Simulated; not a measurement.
According to the unnamed program at the r²SCAN level (PAW), TiAl in the L1₀ structure (P4/mmm, primitive cell) relaxes to a = 2.810 Å, c = 4.066 Å. Al has 12 nearest neighbours from 2.81 Å (cuboctahedral); Ti has 12 nearest neighbours from 2.81 Å (cuboctahedral). Against the elements it lies at -43 kJ/mol of atoms, with no fitted shifts.

Electronic character: metallic (no gap).

An equation-of-state fit gives a bulk modulus of 121 GPa. The elastic constants refer to the axes of the primitive cell, whose a and b lie along the face diagonals of the usual face-centred L1₀ cell; C11, C12 and C66 differ between the two settings. With relaxed ions they are, in GPa, C11 = 213, C12 = 62.8, C13 = 88.4, C33 = 185, C44 = 124, C66 = 47.6. The elastic constants imply a Debye temperature near 584 K. The highest mode at Γ lies at 313 cm^-1. Bader charges are Al -0.77, Ti +0.77 e.

Measured, for comparison: c (Å) 4.077 [temperature not stated; as given in Rajendra R. Zope, Y. Mishin, Physical review. B, Condensed matter (2003), arXiv:cond-mat/0306298] against 4.066; ΔH_f (eV/atom) -0.38 [temperature not stated; as given in Rajendra R. Zope, Y. Mishin, Physical review. B, Condensed matter (2003), arXiv:cond-mat/0306298] against -0.45. The calculation is for a static lattice.

Symmetry was held in the r²SCAN relaxation; of distortions, only those at the zone centre were tested. No spin polarisation was allowed. As this level gives no gap, shear constants depend on the k-mesh and smearing (Fermi–Dirac, 0.1 eV here). As this level gives no gap, phonon frequencies hold no LO–TO term and depend on the k-mesh and smearing (Fermi–Dirac, 0.1 eV here). Axis ratios of metals converge slowly with the k-mesh, so a and c are less sure than the volume. The references are the lowest solids computed at this level, not always the standard phases.

Potentials: the later of the program's two PAW sets.
